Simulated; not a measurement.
**BH₂− (singlet): from Hartree-Fock to the top rungs at distance B1–H2 = 1.547 Å, 6-31++G****

Aim: climb from Hartree-Fock through coupled cluster and multireference methods for BH₂− (singlet) at one geometry and basis, and see what each rung misses.

Computed with an electronic-structure code, Gaussian basis. Level: 6-31++G**, core rule «outside noble gas», up to 1 orbitals frozen.

Plan: UHF; CCSD(T) on RHF; CCSD(T) on UHF; BCCD(T) on RHF; CISD; CCSDT(Q) on RHF; CCSDT(Q) on UHF; CCSDTQ on RHF; CASSCF and MRCISD+Q, 2 electrons in 2 orbitals; CASSCF and NEVPT2, 2 electrons in 2 orbitals; CASSCF and MRCISD+Q, 6 electrons in 6 orbitals; CASSCF and NEVPT2, 6 electrons in 6 orbitals; Full CI.

16 further runs of the same task are left out: 2 for a known fault of the program, 13 that didn't finish, 1 set aside as unsound or not needed.

### Step 1. What is computed

The geometry derives from a PBE0/def2-TZVPD stationary point (not a proven minimum). One bond is set to the value named and the two fragments are kept rigid.

3 atoms, charge -1, spin multiplicity 1.

Atoms are counted from 1 here; the program's logs count them from 0.

Bond lengths: B1–H3 1.247 Å.

In the tables R marks a restricted determinant and U an unrestricted one; 'pair' is the active space of 2 electrons in 2 orbitals; 'valence' is the active space of 6 electrons in 6 orbitals; energies count from the table's Hartree-Fock row.

### Step 2. UHF

in.yaml reads:

```yaml
crystal:
  periodic: [false, false, false]
  atoms:
    - {symbol: B, position_ang: [0.000000, -0.138201, 0.018311]}
    - {symbol: H, position_ang: [0.000000, 0.835537, -1.183788]}
    - {symbol: H, position_ang: [0.000000, 0.646781, 0.987387]}
basis:
  gaussian: {orbitals: "6-31++G**"}
total_charge: -1
magnetization: {spin_polarized: true, initial_magnetization: 0}
hamiltonian: {xc: hf}
output: {orbitals: {seedname: orbitals}}
```

The run is started by

```bash
$ dft run in.yaml --threads 1 --pin off --events-out ev --progress --plain --max-ram 2393MiB
```

Output:

```text
Functional definition: HF
  name "HF"
  cite "Fock, Z. Phys. 61, 126 (1930) doi:10.1007/BF01340294"
  parent pbe
  exchange = exact_x
  correlation = 0
349 factors; their error is unknown
mean field evaluation 1: about -698.1166 eV, gradient 8.4e0 eV
mean field evaluation 2: about -699.0198 eV, gradient 3.3e0 eV
mean field evaluation 4: about -699.1901 eV, gradient 3.3e-1 eV
mean field evaluation 8: about -699.1942 eV, gradient 1.4e-3 eV
mean field evaluation 16: about -699.4004 eV, gradient 1.6e-2 eV
mean field evaluation 32: about -699.0651 eV, gradient 1.3e0 eV
mean field evaluation 64: about -694.6351 eV, gradient 4.2e0 eV
mean field evaluation 96: about -699.1464 eV, gradient 1.2e0 eV
mean field -699.40090395 eV, -25.7025091491 hartree, gradient 4.8e-5 eV, S^2 0.595622; 6 other end points of the search recorded, 0 dependent functions left out
reference -699.40090395 eV, -25.7025091491 hartree; 4, 4 occupied and 27, 27 virtual orbitals, 349 factors
Total energy: -699.40090395 eV, -25.7025091491 hartree
```

Wall time 0.21 s (1 thread of Arm Neoverse V1, shared host).

From the report: ⟨S²⟩ of the determinant 0.596 (pure singlet: 0.00). The determinant is far from a pure spin state, so its energy mixes those of several spin states (harmless only where they are near-degenerate, as at dissociation).

The unrestricted solution breaks the spin symmetry, so the restricted determinant is unstable here.

### Step 3. CCSD(T) on RHF

in.yaml: that of step 2 with these lines changed.

```diff
@@ -9,4 +9,3 @@
 total_charge: -1
-magnetization: {spin_polarized: true, initial_magnetization: 0}
-hamiltonian: {xc: hf}
-output: {orbitals: {seedname: orbitals}}
+magnetization: {spin_polarized: false}
+correlation: {method: ccsd_t, electrons: outside_noble_gas}
```

Same command.

Output, cut to the lines that bear on the results:

```text
Functional definition: HF
  name "HF"
  cite "Fock, Z. Phys. 61, 126 (1930) doi:10.1007/BF01340294"
  parent pbe
[...]
281 factors; integrals over basis functions are off by at most 8.6e-4 eV
[...]
mean field -699.19424694 eV, -25.6949146441 hartree, gradient 2.3e-6 eV, S^2 0.000000; 3 other end points of the search recorded, 0 dependent functions left out; unrestricted orbitals would lower it
[...]
determinant -699.19424694 eV, -25.6949146441 hartree, with singles and doubles -702.40351530 eV, -25.8128530811 hartree
determinant -695.61113695 eV, -25.5632377808 hartree, with singles and doubles -699.03819711 eV, -25.6891799188 hartree
1 core orbitals not correlated: weight in the atoms' cores, before any rotation towards them, 1.000 or more for the frozen orbitals, at most 0.000 for the correlated occupied ones
reference -699.19424694 eV, -25.6949146441 hartree; 3, 3 occupied and 27, 27 virtual orbitals, 281 factors
second order -2.54163741 eV of doubles, -0.00000000 eV of singles
cycle   1  -3.17812498 eV  change   -1.2e-1 eV  update   2.1e-2
[...]
cycle  10  -3.19080119 eV  change   -1.2e-6 eV  update   4.1e-6
perturbative correction -0.09727310 eV, -0.0035747205 hartree
Total energy: -702.48232123 eV, -25.8157491454 hartree
```

Run time: 0.27 s. Hardware: 1 thread of Arm Neoverse V1, shared host.

From the report: correlation -3.2881 eV; T1 0.015; largest double amplitude 0.09.

### Step 4. CCSD(T) on UHF

in.yaml: that of step 3 with these lines changed.

```diff
@@ -9,3 +9,3 @@
 total_charge: -1
-magnetization: {spin_polarized: false}
+magnetization: {spin_polarized: true, initial_magnetization: 0}
 correlation: {method: ccsd_t, electrons: outside_noble_gas}
```

Same command.

Output, cut to the lines that bear on the results:

```text
Functional definition: HF
  name "HF"
  cite "Fock, Z. Phys. 61, 126 (1930) doi:10.1007/BF01340294"
  parent pbe
[...]
281 factors; integrals over basis functions are off by at most 8.6e-4 eV
[...]
mean field -699.40092032 eV, -25.7025097508 hartree, gradient 2.5e-6 eV, S^2 0.595626; 16 other end points of the search recorded, 0 dependent functions left out
determinant -699.40092032 eV, -25.7025097508 hartree, with singles and doubles -702.32214291 eV, -25.8098627009 hartree
determinant -698.71272881 eV, -25.6772191793 hartree, with singles and doubles -701.70423659 eV, -25.7871550624 hartree
determinant -697.47366435 eV, -25.6316844002 hartree, with singles and doubles -700.04425723 eV, -25.7261519463 hartree
determinant -697.02763590 eV, -25.6152931572 hartree, with singles and doubles -699.51569723 eV, -25.7067277245 hartree
determinant -695.61113695 eV, -25.5632377808 hartree, with singles and doubles -699.04132951 eV, -25.6892950324 hartree
determinant -699.19424694 eV, -25.6949146441 hartree, with singles and doubles -702.38465383 eV, -25.8121599350 hartree
1 core orbitals not correlated: weight in the atoms' cores, before any rotation towards them, 1.000 or more for the frozen orbitals, at most 0.000 for the correlated occupied ones
reference -699.40092032 eV, -25.7025097508 hartree; 3, 3 occupied and 27, 27 virtual orbitals, 281 factors
second order -2.30655069 eV of doubles, -0.00000000 eV of singles
cycle   1  -2.92328494 eV  change   -2.1e-3 eV  update   9.2e-3
[...]
cycle  13  -2.97320778 eV  change   -5.7e-7 eV  update   3.7e-6
perturbative correction -0.09336048 eV, -0.0034309343 hartree
Total energy: -702.46748858 eV, -25.8152040557 hartree
```

It took 1.3 s on 1 thread of Arm Neoverse V1, shared host.

From the report: ⟨S²⟩ of the determinant 0.596 (pure singlet: 0.00); correlation -3.0666 eV; T1 0.111; largest double amplitude 0.06. The determinant is far from a pure spin state, so its energy mixes those of several spin states (harmless only where they are near-degenerate, as at dissociation).

### Step 5. BCCD(T) on RHF

in.yaml: that of step 4 with these lines changed.

```diff
@@ -9,3 +9,3 @@
 total_charge: -1
-magnetization: {spin_polarized: true, initial_magnetization: 0}
-correlation: {method: ccsd_t, electrons: outside_noble_gas}
+magnetization: {spin_polarized: false}
+correlation: {method: bccd_t, electrons: outside_noble_gas}
```

Launched as before.

Output, cut to the lines that bear on the results:

```text
Functional definition: HF
  name "HF"
  cite "Fock, Z. Phys. 61, 126 (1930) doi:10.1007/BF01340294"
  parent pbe
[...]
281 factors; integrals over basis functions are off by at most 8.6e-4 eV
[...]
mean field -699.19424694 eV, -25.6949146441 hartree, gradient 2.3e-6 eV, S^2 0.000000; 3 other end points of the search recorded, 0 dependent functions left out; unrestricted orbitals would lower it
[...]
determinant -699.19424694 eV, -25.6949146441 hartree, with singles and doubles -702.40351530 eV, -25.8128530811 hartree
determinant -695.61113695 eV, -25.5632377808 hartree, with singles and doubles -699.03819711 eV, -25.6891799188 hartree
1 core orbitals not correlated: weight in the atoms' cores, before any rotation towards them, 1.000 or more for the frozen orbitals, at most 0.000 for the correlated occupied ones
reference -699.19424694 eV, -25.6949146441 hartree; 3, 3 occupied and 27, 27 virtual orbitals, 281 factors
second order -2.54163741 eV of doubles, -0.00000000 eV of singles
cycle   1  -3.17586636 eV  change   -1.2e-1 eV  update   2.2e-2
[...]
cycle  10  -3.18409069 eV  change   -4.8e-7 eV  update   3.8e-6
perturbative correction -0.10411851 eV, -0.0038262845 hartree
Total energy: -702.48245614 eV, -25.8157541034 hartree
```

Wall time 0.33 s (1 thread of Arm Neoverse V1, shared host).

From the report: correlation -3.2882 eV; largest double amplitude 0.09.

### Step 6. CISD

in.yaml: that of step 5 with these lines changed.

```diff
@@ -9,3 +9,2 @@
 total_charge: -1
-magnetization: {spin_polarized: false}
-correlation: {method: bccd_t, electrons: outside_noble_gas}
+correlation: {active_space: {ras: {orbitals: [3, 0, 27], electrons: 6, max_holes: 2, max_particles: 2}, fixed_orbitals: true}}
```

Launched as before.

Output:

```text
Functional definition: HF
  name "HF"
  cite "Fock, Z. Phys. 61, 126 (1930) doi:10.1007/BF01340294"
  parent pbe
  exchange = exact_x
  correlation = 0
281 factors; integrals over basis functions are off by at most 8.6e-4 eV
mean field evaluation 1: about -698.1203 eV, gradient 1.2e1 eV
mean field evaluation 2: about -698.1200 eV, gradient 1.2e1 eV
mean field evaluation 4: about -699.1446 eV, gradient 1.6e0 eV
mean field evaluation 8: about -699.1942 eV, gradient 1.7e-3 eV
mean field evaluation 16: about -695.6119 eV, gradient 1.9e-1 eV
mean field evaluation 32: about -695.6111 eV, gradient 1.4e-3 eV
mean field -699.19424694 eV, -25.6949146441 hartree, gradient 2.3e-6 eV, S^2 0.000000; 3 other end points of the search recorded, 0 dependent functions left out
reference -699.19424694 eV, -25.6949146441 hartree; 4, 4 occupied and 27, 27 virtual orbitals, 281 factors
state -702.24211781 eV, -25.8069218327 hartree
Total energy: -702.24211781 eV, -25.8069218327 hartree
```

It took 0.42 s on 1 thread of Arm Neoverse V1, shared host.

From the report: 5,428 determinants.

### Step 7. CCSDT(Q) on RHF

in.yaml: that of step 6 with these lines changed.

```diff
@@ -9,2 +9,3 @@
 total_charge: -1
-correlation: {active_space: {ras: {orbitals: [3, 0, 27], electrons: 6, max_holes: 2, max_particles: 2}, fixed_orbitals: true}}
+magnetization: {spin_polarized: false}
+correlation: {method: ccsdt_q, electrons: outside_noble_gas}
```

Same command.

Output, cut to the lines that bear on the results:

```text
Functional definition: HF
  name "HF"
  cite "Fock, Z. Phys. 61, 126 (1930) doi:10.1007/BF01340294"
  parent pbe
[...]
502 factors; integrals over basis functions are off by at most 1.6e-7 eV
[...]
mean field -699.19426364 eV, -25.6949152580 hartree, gradient 2.3e-6 eV, S^2 0.000000; 3 other end points of the search recorded, 0 dependent functions left out; unrestricted orbitals would lower it
[...]
determinant -699.19426364 eV, -25.6949152580 hartree, with singles and doubles -702.40355516 eV, -25.8128545457 hartree
determinant -695.61115380 eV, -25.5632384000 hartree, with singles and doubles -699.03821688 eV, -25.6891806452 hartree
1 core orbitals not correlated: weight in the atoms' cores, before any rotation towards them, 1.000 or more for the frozen orbitals, at most 0.000 for the correlated occupied ones
reference -699.19426364 eV, -25.6949152580 hartree; 3, 3 occupied and 27, 27 virtual orbitals, 502 factors
second order -2.54168171 eV of doubles, -0.00000000 eV of singles
cycle   1  -2.95884939 eV  change   -4.2e-1 eV  update   6.9e-2
[...]
cycle  16  -3.30993383 eV  change    2.6e-7 eV  update   6.6e-7
perturbative correction -0.00323187 eV, -0.0001187689 hartree
Total energy: -702.50742933 eV, -25.8166718514 hartree
```

Run time: 1.1 s. Hardware: 1 thread of Arm Neoverse V1, shared host.

From the report: correlation -3.3132 eV; T1 0.016; largest double amplitude 0.09.

### Step 8. CCSDT(Q) on UHF

in.yaml: that of step 7 with these lines changed.

```diff
@@ -9,3 +9,3 @@
 total_charge: -1
-magnetization: {spin_polarized: false}
+magnetization: {spin_polarized: true, initial_magnetization: 0}
 correlation: {method: ccsdt_q, electrons: outside_noble_gas}
```

Launched as before.

Output, cut to the lines that bear on the results:

```text
Functional definition: HF
  name "HF"
  cite "Fock, Z. Phys. 61, 126 (1930) doi:10.1007/BF01340294"
  parent pbe
[...]
502 factors; integrals over basis functions are off by at most 1.6e-7 eV
[...]
mean field -699.40094375 eV, -25.7025106117 hartree, gradient 1.5e-6 eV, S^2 0.595632; 13 other end points of the search recorded, 0 dependent functions left out
determinant -699.40094375 eV, -25.7025106117 hartree, with singles and doubles -702.32216400 eV, -25.8098634760 hartree
determinant -698.71274626 eV, -25.6772198205 hartree, with singles and doubles -701.70425067 eV, -25.7871555801 hartree
determinant -697.47367148 eV, -25.6316846623 hartree, with singles and doubles -700.04426815 eV, -25.7261523474 hartree
determinant -697.02767268 eV, -25.6152945088 hartree, with singles and doubles -699.51572907 eV, -25.7067288945 hartree
determinant -695.61115380 eV, -25.5632384000 hartree, with singles and doubles -699.04133437 eV, -25.6892952109 hartree
determinant -699.19426364 eV, -25.6949152580 hartree, with singles and doubles -702.38467832 eV, -25.8121608348 hartree
1 core orbitals not correlated: weight in the atoms' cores, before any rotation towards them, 1.000 or more for the frozen orbitals, at most 0.000 for the correlated occupied ones
reference -699.40094375 eV, -25.7025106117 hartree; 3, 3 occupied and 27, 27 virtual orbitals, 502 factors
second order -2.30657851 eV of doubles, -0.00000000 eV of singles
cycle   1  -2.69130514 eV  change   -3.8e-1 eV  update   6.4e-2
[...]
cycle  32  -3.10229754 eV  change   -2.6e-7 eV  update   1.1e-7
perturbative correction -0.00464685 eV, -0.0001707687 hartree
Total energy: -702.50788814 eV, -25.8166887121 hartree
```

Run time: 6.5 s. Hardware: 1 thread of Arm Neoverse V1, shared host.

From the report: ⟨S²⟩ of the determinant 0.596 (pure singlet: 0.00); correlation -3.1069 eV; T1 0.155; largest double amplitude 0.10. The determinant is far from a pure spin state, so its energy mixes those of several spin states (harmless only where they are near-degenerate, as at dissociation).

### Step 9. CCSDTQ on RHF

in.yaml: that of step 8 with these lines changed.

```diff
@@ -9,3 +9,3 @@
 total_charge: -1
-magnetization: {spin_polarized: true, initial_magnetization: 0}
-correlation: {method: ccsdt_q, electrons: outside_noble_gas}
+magnetization: {spin_polarized: false}
+correlation: {method: ccsdtq, electrons: outside_noble_gas}
```

Launched as before.

Output, cut to the lines that bear on the results:

```text
Functional definition: HF
  name "HF"
  cite "Fock, Z. Phys. 61, 126 (1930) doi:10.1007/BF01340294"
  parent pbe
[...]
502 factors; integrals over basis functions are off by at most 1.6e-7 eV
[...]
mean field -699.19426364 eV, -25.6949152580 hartree, gradient 2.3e-6 eV, S^2 0.000000; 3 other end points of the search recorded, 0 dependent functions left out; unrestricted orbitals would lower it
[...]
determinant -699.19426364 eV, -25.6949152580 hartree, with singles and doubles -702.40355516 eV, -25.8128545457 hartree
determinant -695.61115380 eV, -25.5632384000 hartree, with singles and doubles -699.03821688 eV, -25.6891806452 hartree
1 core orbitals not correlated: weight in the atoms' cores, before any rotation towards them, 1.000 or more for the frozen orbitals, at most 0.000 for the correlated occupied ones
reference -699.19426364 eV, -25.6949152580 hartree; 3, 3 occupied and 27, 27 virtual orbitals, 502 factors
second order -2.54168171 eV of doubles, -0.00000000 eV of singles
cycle   1  -2.95884939 eV  change   -4.2e-1 eV  update   6.9e-2
[...]
cycle  20  -3.31388816 eV  change   -6.7e-8 eV  update   2.0e-7
Total energy: -702.50815180 eV, -25.8166984016 hartree
```

Wall time 19 s (1 thread of Arm Neoverse V1, shared host).

From the report: correlation -3.3139 eV; T1 0.016; largest double amplitude 0.09.

### Step 10. CASSCF and MRCISD+Q, 2 electrons in 2 orbitals

in.yaml: that of step 9 with these lines changed.

```diff
@@ -9,3 +9,2 @@
 total_charge: -1
-magnetization: {spin_polarized: false}
-correlation: {method: ccsdtq, electrons: outside_noble_gas}
+correlation: {method: fic_mrcisd_q, electrons: outside_noble_gas, active_space: {window: {electrons: 2, orbitals: 2}}}
```

The command is unchanged.

Output, cut to the lines that bear on the results:

```text
Functional definition: HF
  name "HF"
  cite "Fock, Z. Phys. 61, 126 (1930) doi:10.1007/BF01340294"
  parent pbe
[...]
281 factors; integrals over basis functions are off by at most 8.6e-4 eV
[...]
mean field -699.19424694 eV, -25.6949146441 hartree, gradient 2.3e-6 eV, S^2 0.000000; 3 other end points of the search recorded, 0 dependent functions left out; unrestricted orbitals would lower it
reference -699.19424694 eV, -25.6949146441 hartree; 4, 4 occupied and 27, 27 virtual orbitals, 281 factors
state -699.67468718 eV, -25.7125704974 hartree
contracted CI cycle   1: correlation 0.00000000 eV, 0.0000000000 hartree, residual 1.25e1 eV
contracted CI cycle   2: correlation -2.48967377 eV, -0.0914938235 hartree, residual 2.41e0 eV
contracted CI cycle   3: correlation -2.61372439 eV, -0.0960525998 hartree, residual 8.45e-1 eV
[...]
contracted CI cycle   4: correlation -2.71880909 eV, -0.0999143911 hartree, residual 3.58e-1 eV
contracted CI cycle   5: correlation -2.72190825 eV, -0.1000282834 hartree, residual 1.45e-1 eV
contracted CI cycle   6: correlation -2.72246231 eV, -0.1000486444 hartree, residual 6.40e-2 eV
contracted CI cycle   7: correlation -2.72256567 eV, -0.1000524428 hartree, residual 2.48e-2 eV
contracted CI cycle   8: correlation -2.72258265 eV, -0.1000530669 hartree, residual 1.04e-2 eV
contracted CI cycle   9: correlation -2.72258563 eV, -0.1000531765 hartree, residual 4.69e-3 eV
contracted CI cycle  10: correlation -2.72258622 eV, -0.1000531981 hartree, residual 1.98e-3 eV
contracted CI cycle  11: correlation -2.72258632 eV, -0.1000532018 hartree, residual 8.13e-4 eV
state -699.58761511 eV, -25.7093706578 hartree; corrected -702.49846611 eV, -25.8163424590 hartree
state -699.67468718 eV, -25.7125704974 hartree; corrected -702.51148498 eV, -25.8168208936 hartree
Total energy: -702.51148498 eV, -25.8168208936 hartree
```

Run time: 0.6 s. Hardware: 1 thread of Arm Neoverse V1, shared host.

From the report: 4 determinants; active occupations 1.97, 0.03.

### Step 11. CASSCF and NEVPT2, 2 electrons in 2 orbitals

in.yaml: that of step 10 with these lines changed.

```diff
@@ -9,2 +9,2 @@
 total_charge: -1
-correlation: {method: fic_mrcisd_q, electrons: outside_noble_gas, active_space: {window: {electrons: 2, orbitals: 2}}}
+correlation: {method: sc_nevpt2, electrons: outside_noble_gas, active_space: {window: {electrons: 2, orbitals: 2}}}
```

The command is unchanged.

Output, cut to the lines that bear on the results:

```text
Functional definition: HF
  name "HF"
  cite "Fock, Z. Phys. 61, 126 (1930) doi:10.1007/BF01340294"
  parent pbe
[...]
281 factors; integrals over basis functions are off by at most 8.6e-4 eV
[...]
mean field -699.19424694 eV, -25.6949146441 hartree, gradient 2.3e-6 eV, S^2 0.000000; 3 other end points of the search recorded, 0 dependent functions left out; unrestricted orbitals would lower it
reference -699.19424694 eV, -25.6949146441 hartree; 4, 4 occupied and 27, 27 virtual orbitals, 281 factors
state -699.67468718 eV, -25.7125704974 hartree
state -699.67468718 eV, -25.7125704974 hartree; corrected -701.78879696 eV, -25.7902625988 hartree
state -699.58761511 eV, -25.7093706578 hartree
state -699.58761511 eV, -25.7093706578 hartree; corrected -701.76252486 eV, -25.7892971169 hartree
state -699.67468718 eV, -25.7125704974 hartree; corrected -701.78879696 eV, -25.7902625988 hartree
Total energy: -701.78879696 eV, -25.7902625988 hartree
```

It took 0.3 s on 1 thread of Arm Neoverse V1, shared host.

From the report: 4 determinants; active occupations 1.97, 0.03.

(Part 1 of 2 ends here.)
